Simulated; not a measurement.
With DFT-PBE with PAW potentials, PdS₂ in the orthorhombic phase (Pbca; S on 8c, Pd on 4a) relaxes to a = 5.492 Å, b = 5.585 Å, c = 8.809 Å. Pd has 4 nearest neighbours from 2.33 Å (square planar). Against the elements it lies at -0.29 eV/atom, with no fitted shifts.

The Kohn–Sham gap is 0.71 eV (indirect). Electrons at the band edge weigh 0.38, 0.73, 2.1 mₑ (principal values). The hole mass is 0.85, 2.0, 3.2 mₑ (principal values).

Measured, for comparison: gap (eV) 0.70 [indirect, bulk, cited; temperature not stated; as given in Two-dimensional noble-metal chalcogenides and phosphochalcogenides, Angew. Chem. Int. Ed. (2020), anie201914886, PMC7463173] against 0.71 (no spin–orbit coupling). The calculation is for a static lattice.

The workflow started from an entry of the Crystallography Open Database (COD). Its standing as an ambient phase is unchecked. The cell was relaxed with PBE under the symmetry of its start; its stability against distortions is not shown here. No spin polarisation was allowed. The volume lies over 15 % above that of the usual cell of this phase: another minimum, or an error of the functional. A crystal of weakly bound layers computed without a dispersion correction: the cell and the soft elastic constants depend strongly on that. The references are the lowest solids computed at this level, not always the standard phases. Spin–orbit coupling is left out wherever it is not named.

Potentials: the later of the program's two PAW sets.
